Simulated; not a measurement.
**AlBH (doublet): correlated methods under varied settings at distance B1–Al2 = 1.843 Å**

Aim: run AlBH (doublet) at one geometry under a spread of methods and options, and see what each costs and gives.

The runs use an electronic-structure code, Gaussian basis; the settings change from run to run.

30 further runs of the same task are left out: 1 for a known fault of the program, 20 that didn't finish, 9 set aside as unsound or not needed.

## Step 1: The system

The geometry derives from a PBE0/def2-TZVP stationary point (not a proven minimum). One bond is set to the value named and the two fragments are kept rigid.

3 atoms, charge 0, spin multiplicity 2.

Atoms are counted from 1 here; the program's logs count them from 0.

Bond lengths: B1–Al2 1.843 Å, Al2–H3 1.601 Å. Angles: B1–Al2–H3 125.0°.

## Step 2: CCSD(T) on ROHF/STO-3G

in.yaml reads:

```yaml
crystal:
  periodic: [false, false, false]
  atoms:
    - {symbol: B, position_ang: [0.000000, -0.119676, 1.348457]}
    - {symbol: Al, position_ang: [0.000000, 0.089420, -0.482643]}
    - {symbol: H, position_ang: [0.000000, -1.110050, -1.543462]}
basis:
  gaussian: {orbitals: STO-3G}
magnetization: {spin_polarized: false, initial_magnetization: 1}
correlation: {method: ccsd_t, electrons: outside_noble_gas}
scf: {omitted_lower_state_checks: [cluster_reference]}
```

On the command line:

```sh
dft run in.yaml --threads 1 --pin off --events-out ev --progress --plain --max-ram 2393MiB
```

Log:

```text
Functional definition: HF
  name "HF"
  cite "Fock, Z. Phys. 61, 126 (1930) doi:10.1007/BF01340294"
  parent pbe
  exchange = exact_x
  correlation = 0
these checks for a lower state are left out or cut short: cluster_reference
166 factors; integrals over basis functions are off by at most 1.3e-4 eV
mean field evaluation 1: about -7173.6947 eV, gradient 1.0e1 eV
mean field evaluation 2: about -7173.7006 eV, gradient 1.0e1 eV
mean field evaluation 4: about -7174.3589 eV, gradient 1.2e0 eV
mean field evaluation 8: about -7174.3950 eV, gradient 6.4e-4 eV
mean field evaluation 16: about -7174.5026 eV, gradient 6.9e-1 eV
mean field evaluation 32: about -7174.3943 eV, gradient 7.1e-6 eV
mean field evaluation 64: about -7172.7693 eV, gradient 7.9e-5 eV
mean field evaluation 96: about -7167.0151 eV, gradient 8.7e0 eV
mean field evaluation 128: about -7174.2959 eV, gradient 2.3e0 eV
mean field -7174.59466160 eV, -263.6614906989 hartree, gradient 1.7e-6 eV, S^2 0.750000; 13 other end points of the search recorded, 0 dependent functions left out
6 core orbitals not correlated: weight in the atoms' cores, before any rotation towards them, 0.999 or more for the frozen orbitals, at most 0.000 for the correlated occupied ones
reference -7174.59466160 eV, -263.6614906989 hartree; 4, 3 occupied and 5, 6 virtual orbitals, 166 factors
second order -1.78299484 eV of doubles, -0.01168653 eV of singles
cycle   1  -2.37076221 eV  change   -5.8e-1 eV  update   1.0e-1
cycle   2  -2.87228577 eV  change   -5.0e-1 eV  update   5.6e-2
cycle   3  -2.88960605 eV  change   -1.7e-2 eV  update   1.6e-2
cycle   4  -2.90857456 eV  change   -1.9e-2 eV  update   9.0e-3
cycle   5  -2.91591788 eV  change   -7.3e-3 eV  update   5.5e-3
cycle   6  -2.91175304 eV  change    4.2e-3 eV  update   3.2e-3
cycle   7  -2.91642207 eV  change   -4.7e-3 eV  update   2.0e-3
cycle   8  -2.91728393 eV  change   -8.6e-4 eV  update   1.4e-3
cycle   9  -2.91540309 eV  change    1.9e-3 eV  update   8.8e-4
cycle  10  -2.91693636 eV  change   -1.5e-3 eV  update   5.4e-4
cycle  11  -2.91690626 eV  change    3.0e-5 eV  update   3.1e-4
cycle  12  -2.91693662 eV  change   -3.0e-5 eV  update   1.9e-4
cycle  13  -2.91688722 eV  change    4.9e-5 eV  update   1.1e-4
cycle  14  -2.91695301 eV  change   -6.6e-5 eV  update   5.7e-5
cycle  15  -2.91695024 eV  change    2.8e-6 eV  update   2.6e-5
cycle  16  -2.91695735 eV  change   -7.1e-6 eV  update   1.2e-5
cycle  17  -2.91695759 eV  change   -2.4e-7 eV  update   4.9e-6
perturbative correction -0.06551487 eV, -0.0024076271 hartree
WARN: in the space of 8 natural orbitals, full CI finds another state of this spin 0.118 eV below this run's state, or below the method's energy where it doesn't find this run's state
Total energy: -7177.57713406 eV, -263.7710945401 hartree
Checks for a lower state left out: cluster_reference
```

It took 0.51 s on 1 thread of Arm Neoverse V1, shared host.

From the report: correlation -2.9825 eV; T1 0.035; largest double amplitude 0.28. The report marks this result as in doubt.

## Step 3: CCSD(T) on ROHF/6-31G

in.yaml: that of step 2 with these lines changed.

```diff
@@ -7,5 +7,4 @@
 basis:
-  gaussian: {orbitals: STO-3G}
+  gaussian: {orbitals: 6-31G, point_charges: [{charge: -1.00, position_ang: [4.054, -0.829, -0.503]}]}
 magnetization: {spin_polarized: false, initial_magnetization: 1}
 correlation: {method: ccsd_t, electrons: outside_noble_gas}
-scf: {omitted_lower_state_checks: [cluster_reference]}
```

The command is unchanged.

Log:

```text
Functional definition: HF
  name "HF"
  cite "Fock, Z. Phys. 61, 126 (1930) doi:10.1007/BF01340294"
  parent pbe
  exchange = exact_x
  correlation = 0
296 factors; integrals over basis functions are off by at most 1.5e-4 eV
mean field evaluation 1: about -7262.5296 eV, gradient 7.9e0 eV
mean field evaluation 2: about -7262.5528 eV, gradient 8.0e0 eV
mean field evaluation 4: about -7263.2392 eV, gradient 1.4e0 eV
mean field evaluation 8: about -7263.2998 eV, gradient 3.1e-1 eV
mean field evaluation 16: about -7263.6260 eV, gradient 6.4e-1 eV
mean field evaluation 32: about -7263.2770 eV, gradient 6.4e-1 eV
mean field evaluation 64: about -7263.2587 eV, gradient 1.5e-5 eV
mean field evaluation 96: about -7263.4284 eV, gradient 2.3e0 eV
mean field evaluation 128: about -7262.6551 eV, gradient 4.9e0 eV
mean field evaluation 160: about -7263.6934 eV, gradient 1.0e-1 eV
mean field evaluation 192: about -7255.6878 eV, gradient 2.3e1 eV
mean field evaluation 224: about -7262.1926 eV, gradient 2.3e0 eV
mean field evaluation 256: about -7262.4916 eV, gradient 7.8e-4 eV
mean field evaluation 288: about -7263.2532 eV, gradient 1.5e-1 eV
mean field evaluation 320: about -7263.2275 eV, gradient 7.5e-1 eV
mean field evaluation 352: about -7258.8439 eV, gradient 3.3e0 eV
mean field evaluation 384: about -7262.4914 eV, gradient 4.6e-2 eV
mean field evaluation 416: about -7260.7497 eV, gradient 2.5e-1 eV
mean field evaluation 448: about -7263.6938 eV, gradient 2.5e-1 eV
mean field evaluation 480: about -7262.4460 eV, gradient 4.1e-4 eV
mean field evaluation 512: about -7260.7013 eV, gradient 8.3e-1 eV
mean field evaluation 544: about -7263.6985 eV, gradient 6.6e-3 eV
mean field evaluation 576: about -7262.4004 eV, gradient 2.7e-1 eV
mean field -7263.69853568 eV, -266.9359976745 hartree, gradient 2.7e-6 eV, S^2 0.750000; 16 other end points of the search recorded, 0 dependent functions left out
mean field evaluation 608: about -7264.2974 eV, gradient 2.1e0 eV
mean field evaluation 640: about -7263.2878 eV, gradient 1.4e0 eV
mean field evaluation 672: about -7263.2746 eV, gradient 4.0e-2 eV
mean field evaluation 704: about -7264.5426 eV, gradient 9.8e-1 eV
mean field evaluation 736: about -7264.2612 eV, gradient 4.1e-2 eV
mean field evaluation 768: about -7264.1539 eV, gradient 1.8e-2 eV
mean field evaluation 800: about -7264.2550 eV, gradient 4.9e-1 eV
mean field evaluation 832: about -7263.2587 eV, gradient 1.5e-3 eV
determinant -7263.69853568 eV, -266.9359976745 hartree, with singles and doubles -7266.55959297 eV, -267.0411395906 hartree
determinant -7263.25865281 eV, -266.9198322773 hartree, with singles and doubles -7266.55979584 eV, -267.0411470458 hartree
determinant -7262.49161680 eV, -266.8916442236 hartree, with singles and doubles -7265.39537125 eV, -266.9983552314 hartree
determinant -7262.44602909 eV, -266.8899689063 hartree, with singles and doubles -7265.45859048 eV, -267.0006784952 hartree
determinant -7260.70420738 eV, -266.8259581393 hartree, with singles and doubles -7263.59550723 eV, -266.9322114489 hartree
determinant -7263.69853568 eV, -266.9359976745 hartree, with singles and doubles -7266.56068257 eV, -267.0411796327 hartree
determinant -7263.25865281 eV, -266.9198322773 hartree, with singles and doubles -7266.55032189 eV, -267.0407988847 hartree
unrestricted determinant -7264.67515496 eV, -266.9718877712 hartree, S^2 1.6905
6 core orbitals not correlated: weight in the atoms' cores, before any rotation towards them, 1.000 or more for the frozen orbitals, at most 0.000 for the correlated occupied ones
reference -7263.25865281 eV, -266.9198322773 hartree; 4, 3 occupied and 14, 15 virtual orbitals, 296 factors
second order -2.26587009 eV of doubles, -0.01489137 eV of singles
cycle   1  -3.29166803 eV  change    1.0e-6 eV  update   5.8e-6
cycle   2  -3.29166614 eV  change    1.9e-6 eV  update   5.4e-6
cycle   3  -3.29166572 eV  change    4.1e-7 eV  update   4.8e-6
cycle   4  -3.29166711 eV  change   -1.4e-6 eV  update   4.6e-6
cycle   5  -3.29167051 eV  change   -3.4e-6 eV  update   4.4e-6
cycle   6  -3.29167052 eV  change   -1.4e-8 eV  update   4.3e-6
cycle   7  -3.29166985 eV  change    6.7e-7 eV  update   4.3e-6
cycle   8  -3.29166918 eV  change    6.8e-7 eV  update   4.3e-6
cycle   9  -3.29166879 eV  change    3.9e-7 eV  update   4.4e-6
cycle  10  -3.29166817 eV  change    6.2e-7 eV  update   4.5e-6
cycle  11  -3.29166852 eV  change   -3.5e-7 eV  update   4.4e-6
cycle  12  -3.29166828 eV  change    2.4e-7 eV  update   4.4e-6
cycle  13  -3.29166518 eV  change    3.1e-6 eV  update   4.3e-6
cycle  14  -3.29166246 eV  change    2.7e-6 eV  update   4.3e-6
cycle  15  -3.29166621 eV  change   -3.8e-6 eV  update   4.9e-6
cycle  16  -3.29166593 eV  change    2.8e-7 eV  update   4.3e-6
cycle   1  -3.29166970 eV  update   4.2e-6
cycle   2  -3.29167074 eV  change   -1.0e-6 eV  update   4.0e-6
cycle   3  -3.29167129 eV  change   -5.5e-7 eV  update   4.0e-6
cycle   4  -3.29167127 eV  change    2.1e-8 eV  update   4.0e-6
cycle   5  -3.29167132 eV  change   -5.1e-8 eV  update   4.0e-6
cycle   6  -3.29167094 eV  change    3.8e-7 eV  update   3.9e-6
cycle   7  -3.29167023 eV  change    7.0e-7 eV  update   3.5e-6
cycle   8  -3.29166944 eV  change    8.0e-7 eV  update   3.3e-6
cycle   9  -3.29166910 eV  change    3.3e-7 eV  update   3.1e-6
cycle  10  -3.29166928 eV  change   -1.8e-7 eV  update   3.0e-6
cycle  11  -3.29166971 eV  change   -4.3e-7 eV  update   2.8e-6
perturbative correction -0.18123303 eV, -0.0066601911 hartree
Total energy: -7266.73155555 eV, -267.0474590991 hartree
```

Run time: 2.6 s. Hardware: 1 thread of Arm Neoverse V1, shared host.

From the report: correlation -3.4729 eV; T1 0.100; largest double amplitude 0.25.

## Step 4: HF/aug-cc-pVDZ

in.yaml reads:

```yaml
crystal:
  periodic: [false, false, false]
  atoms:
    - {symbol: B, position_ang: [0.000000, -0.119676, 1.348457]}
    - {symbol: Al, position_ang: [0.000000, 0.089420, -0.482643]}
    - {symbol: H, position_ang: [0.000000, -1.110050, -1.543462]}
basis:
  gaussian: {orbitals: aug-cc-pVDZ}
magnetization: {spin_polarized: true, initial_magnetization: 1}
hamiltonian: {xc: hf}
output: {orbitals: {seedname: orbitals}}
```

Same command.

Log:

```text
Functional definition: HF
  name "HF"
  cite "Fock, Z. Phys. 61, 126 (1930) doi:10.1007/BF01340294"
  parent pbe
  exchange = exact_x
  correlation = 0
586 factors; integrals over basis functions are off by at most 4.5e-4 eV
mean field evaluation 1: about -7263.7301 eV, gradient 5.9e0 eV
mean field evaluation 2: about -7263.7307 eV, gradient 5.9e0 eV
mean field evaluation 4: about -7264.4119 eV, gradient 7.3e-1 eV
mean field evaluation 8: about -7264.4097 eV, gradient 1.6e-1 eV
mean field evaluation 16: about -7265.6460 eV, gradient 1.4e-5 eV
mean field evaluation 32: about -7265.6460 eV, gradient 5.0e-6 eV
mean field evaluation 64: about -7265.3668 eV, gradient 5.0e-1 eV
mean field evaluation 96: about -7264.1249 eV, gradient 1.3e0 eV
mean field evaluation 128: about -7264.3059 eV, gradient 2.3e0 eV
mean field evaluation 160: about -7265.1660 eV, gradient 2.3e-2 eV
mean field evaluation 192: about -7264.4360 eV, gradient 9.3e-1 eV
mean field evaluation 224: about -7264.4090 eV, gradient 1.6e-1 eV
mean field evaluation 256: about -7264.4614 eV, gradient 4.3e-1 eV
mean field -7265.64598029 eV, -267.0075649440 hartree, gradient 1.4e-5 eV, S^2 1.696688; 8 other end points of the search recorded, 0 dependent functions left out
reference -7265.64598029 eV, -267.0075649440 hartree; 10, 9 occupied and 49, 50 virtual orbitals, 586 factors
Total energy: -7265.64598029 eV, -267.0075649440 hartree
```

It took 2.7 s on 1 thread of Arm Neoverse V1, shared host.

From the report: ⟨S²⟩ of the determinant 1.697 (pure doublet: 0.75). The determinant is far from a pure spin state, so its energy mixes those of several spin states (harmless only where they are near-degenerate, as at dissociation).

## Step 5: CCSD(T) on ROHF/cc-pVDZ

in.yaml reads:

```yaml
crystal:
  periodic: [false, false, false]
  atoms:
    - {symbol: B, position_ang: [0.000000, -0.119676, 1.348457]}
    - {symbol: Al, position_ang: [0.000000, 0.089420, -0.482643]}
    - {symbol: H, position_ang: [0.000000, -1.110050, -1.543462]}
basis:
  gaussian: {orbitals: cc-pVDZ}
magnetization: {spin_polarized: false, initial_magnetization: 1}
correlation: {method: ccsd_t, electrons: outside_noble_gas}
accuracy: high
output: {forces: true}
```

Same command.

Log:

```text
Functional definition: HF
  name "HF"
  cite "Fock, Z. Phys. 61, 126 (1930) doi:10.1007/BF01340294"
  parent pbe
  exchange = exact_x
  correlation = 0
753 factors; integrals over basis functions are off by at most 3.8e-9 eV
mean field evaluation 1: about -7263.6014 eV, gradient 7.7e0 eV
mean field evaluation 2: about -7263.6305 eV, gradient 7.8e0 eV
mean field evaluation 4: about -7264.2642 eV, gradient 1.4e0 eV
mean field evaluation 8: about -7264.2964 eV, gradient 1.7e-1 eV
mean field evaluation 16: about -7264.2976 eV, gradient 1.6e-8 eV
mean field evaluation 32: about -7264.2976 eV, gradient 3.0e-3 eV
mean field evaluation 64: about -7263.5658 eV, gradient 2.6e0 eV
mean field evaluation 96: about -7263.2584 eV, gradient 3.5e0 eV
mean field evaluation 128: about -7264.2933 eV, gradient 1.8e-1 eV
mean field evaluation 160: about -7264.4300 eV, gradient 1.1e-1 eV
mean field evaluation 192: about -7261.8975 eV, gradient 6.2e0 eV
mean field evaluation 224: about -7264.4219 eV, gradient 6.7e-1 eV
mean field evaluation 256: about -7256.6120 eV, gradient 1.6e1 eV
mean field evaluation 288: about -7264.2947 eV, gradient 1.9e-1 eV
mean field evaluation 320: about -7263.6757 eV, gradient 7.6e-4 eV
mean field evaluation 352: about -7263.9586 eV, gradient 4.1e-1 eV
mean field evaluation 384: about -7263.9436 eV, gradient 3.3e-1 eV
mean field evaluation 416: about -7263.8411 eV, gradient 8.0e-1 eV
mean field evaluation 448: about -7258.7496 eV, gradient 2.9e-1 eV
mean field evaluation 480: about -7263.6757 eV, gradient 9.9e-3 eV
mean field evaluation 512: about -7254.3071 eV, gradient 2.9e-1 eV
mean field evaluation 544: about -7259.4865 eV, gradient 1.3e-3 eV
mean field evaluation 576: about -7263.5646 eV, gradient 9.7e-1 eV
mean field evaluation 608: about -7263.0595 eV, gradient 2.2e-1 eV
mean field evaluation 640: about -7261.7642 eV, gradient 1.5e-1 eV
mean field evaluation 672: about -7261.7611 eV, gradient 2.7e-1 eV
mean field evaluation 704: about -7264.4311 eV, gradient 2.2e-3 eV
mean field evaluation 736: about -7263.0977 eV, gradient 1.7e0 eV
mean field evaluation 768: about -7263.9566 eV, gradient 4.3e-1 eV
mean field evaluation 800: about -7263.9427 eV, gradient 5.6e-1 eV
mean field evaluation 832: about -7263.9420 eV, gradient 3.3e-1 eV
mean field evaluation 864: about -7262.2299 eV, gradient 2.2e-1 eV
mean field evaluation 896: about -7260.0277 eV, gradient 1.4e0 eV
mean field -7264.43113235 eV, -266.9629201055 hartree, gradient 4.5e-8 eV, S^2 0.750000; 17 other end points of the search recorded, 0 dependent functions left out
mean field evaluation 928: about -7264.2430 eV, gradient 2.7e0 eV
mean field evaluation 960: about -7265.6135 eV, gradient 1.1e-5 eV
mean field evaluation 992: about -7264.4032 eV, gradient 5.6e-1 eV
mean field evaluation 1024: about -7264.3626 eV, gradient 6.7e-4 eV
mean field evaluation 1056: about -7264.4147 eV, gradient 4.5e-1 eV
mean field evaluation 1088: about -7263.0259 eV, gradient 4.5e0 eV
mean field evaluation 1120: about -7264.9865 eV, gradient 4.7e-3 eV
mean field evaluation 1152: about -7264.8365 eV, gradient 2.0e0 eV
mean field evaluation 1184: about -7264.2975 eV, gradient 2.8e-2 eV
determinant -7264.43113235 eV, -266.9629201055 hartree, with singles and doubles -7268.55108723 eV, -267.1143256549 hartree
determinant -7264.29759322 eV, -266.9580126330 hartree, with singles and doubles -7268.72779182 eV, -267.1208194286 hartree
determinant -7263.67572458 eV, -266.9351593822 hartree, with singles and doubles -7267.74353023 eV, -267.0846484825 hartree
determinant -7263.05987389 eV, -266.9125272867 hartree, with singles and doubles -7267.16001203 eV, -267.0632045839 hartree
determinant -7262.23282922 eV, -266.8821339558 hartree, with singles and doubles -7266.43696566 eV, -267.0366331203 hartree
determinant -7261.76554917 eV, -266.8649617306 hartree, with singles and doubles -7265.81061421 eV, -267.0136151287 hartree
determinant -7264.43113235 eV, -266.9629201055 hartree, with singles and doubles -7268.55481493 eV, -267.1144626451 hartree
determinant -7264.29759322 eV, -266.9580126330 hartree, with singles and doubles -7268.78709088 eV, -267.1229986291 hartree
unrestricted determinant -7265.61354638 eV, -267.0063730196 hartree, S^2 1.6946
6 core orbitals not correlated: weight in the atoms' cores, before any rotation towards them, 1.000 or more for the frozen orbitals, at most 0.000 for the correlated occupied ones
reference -7264.29759322 eV, -266.9580126330 hartree; 4, 3 occupied and 27, 28 virtual orbitals, 753 factors
second order -3.33637200 eV of doubles, -0.04298606 eV of singles
cycle   1  -4.48950446 eV  change   -6.8e-6 eV  update   4.0e-6
cycle   2  -4.48950499 eV  change   -5.3e-7 eV  update   3.0e-6
cycle   3  -4.48950882 eV  change   -3.8e-6 eV  update   2.4e-6
cycle   4  -4.48950984 eV  change   -1.0e-6 eV  update   1.3e-6
cycle   5  -4.48950968 eV  change    1.6e-7 eV  update   9.7e-7
cycle   6  -4.48950981 eV  change   -1.2e-7 eV  update   8.8e-7
cycle   7  -4.48950923 eV  change    5.8e-7 eV  update   7.8e-7
cycle   8  -4.48950939 eV  change   -1.6e-7 eV  update   6.7e-7
cycle   9  -4.48950943 eV  change   -4.7e-8 eV  update   6.3e-7
cycle  10  -4.48951000 eV  change   -5.7e-7 eV  update   5.7e-7
cycle  11  -4.48951103 eV  change   -1.0e-6 eV  update   4.8e-7
cycle  12  -4.48951227 eV  change   -1.2e-6 eV  update   3.6e-7
cycle  13  -4.48951329 eV  change   -1.0e-6 eV  update   2.3e-7
cycle  14  -4.48951375 eV  change   -4.6e-7 eV  update   1.1e-7
cycle  15  -4.48951386 eV  change   -1.1e-7 eV  update   6.1e-8
cycle  16  -4.48951393 eV  change   -7.1e-8 eV  update   3.6e-8
cycle  17  -4.48951396 eV  change   -3.0e-8 eV  update   2.4e-8
cycle  18  -4.48951396 eV  change   -1.8e-9 eV  update   1.4e-8
cycle  19  -4.48951397 eV  change   -7.5e-9 eV  update   7.6e-9
cycle  20  -4.48951397 eV  change    4.0e-9 eV  update   4.3e-9
cycle  21  -4.48951397 eV  change  -4.8e-10 eV  update   2.4e-9
cycle  22  -4.48951397 eV  change  -8.3e-10 eV  update   1.3e-9
cycle  23  -4.48951397 eV  change  -7.9e-10 eV  update  7.5e-10
perturbative correction -0.21999263 eV, -0.0080845801 hartree
the calculation of the forces begins
Total energy: -7269.00709982 eV, -267.1310838083 hartree
Atom 0 at     0.000000    -0.119676     1.348457 Å, force    -0.000000    -0.489615     4.384390 eV/Å
Atom 1 at     0.000000     0.089420    -0.482643 Å, force     0.000000     0.489220    -4.367879 eV/Å
Atom 2 at     0.000000    -1.110050    -1.543462 Å, force    -0.000000     0.000395    -0.016511 eV/Å
Dipole moment:    -0.000000     0.194501    -0.204377 e Å
```

Wall time 11 s (1 thread of Arm Neoverse V1, shared host).

From the report: correlation -4.7095 eV; T1 0.142; largest double amplitude 0.16.

## Step 6: CISD/6-31G

in.yaml: that of step 5 with these lines changed.

```diff
@@ -7,6 +7,6 @@
 basis:
-  gaussian: {orbitals: cc-pVDZ}
+  gaussian: {orbitals: 6-31G}
 magnetization: {spin_polarized: false, initial_magnetization: 1}
-correlation: {method: ccsd_t, electrons: outside_noble_gas}
-accuracy: high
+correlation: {active_space: {ras: {orbitals: [3, 1, 14], electrons: 7, max_holes: 2, max_particles: 2}, fixed_orbitals: true}}
+scf: {lower_state_search: off}
 output: {forces: true}
```

The command is unchanged.

Log:

```text
Functional definition: HF
  name "HF"
  cite "Fock, Z. Phys. 61, 126 (1930) doi:10.1007/BF01340294"
  parent pbe
  exchange = exact_x
  correlation = 0
these checks for a lower state are left out or cut short: starts, cluster_reference, orbital_swaps, neighbouring_geometries, increment
296 factors; integrals over basis functions are off by at most 1.5e-4 eV
mean field evaluation 1: about -7262.2288 eV, gradient 8.3e0 eV
mean field evaluation 2: about -7262.2519 eV, gradient 8.4e0 eV
mean field evaluation 4: about -7262.9887 eV, gradient 1.5e0 eV
mean field evaluation 8: about -7263.0274 eV, gradient 2.2e-1 eV
mean field evaluation 16: about -7263.0486 eV, gradient 2.5e-1 eV
mean field evaluation 32: about -7263.2997 eV, gradient 4.1e-6 eV
mean field -7263.29969376 eV, -266.9213405042 hartree, gradient 2.4e-6 eV, S^2 0.750000; 1 other end points of the search recorded, 0 dependent functions left out
reference -7263.29969376 eV, -266.9213405042 hartree; 10, 9 occupied and 14, 15 virtual orbitals, 296 factors
state -7266.00438536 eV, -267.0207360875 hartree
the calculation of the forces begins
Total energy: -7266.00438536 eV, -267.0207360875 hartree
Atom 0 at     0.000000    -0.119676     1.348457 Å, force     0.000000    -0.523375     5.392701 eV/Å
Atom 1 at     0.000000     0.089420    -0.482643 Å, force    -0.000000     0.743392    -5.057020 eV/Å
Atom 2 at     0.000000    -1.110050    -1.543462 Å, force     0.000000    -0.220018    -0.335681 eV/Å
Dipole moment:     0.000000     0.046427    -0.094368 e Å
Checks for a lower state left out: starts, cluster_reference, orbital_swaps, neighbouring_geometries, increment
```

Wall time 0.6 s (1 thread of Arm Neoverse V1, shared host).

From the report: 2,882 determinants.

(Part 1 of 2 ends here.)
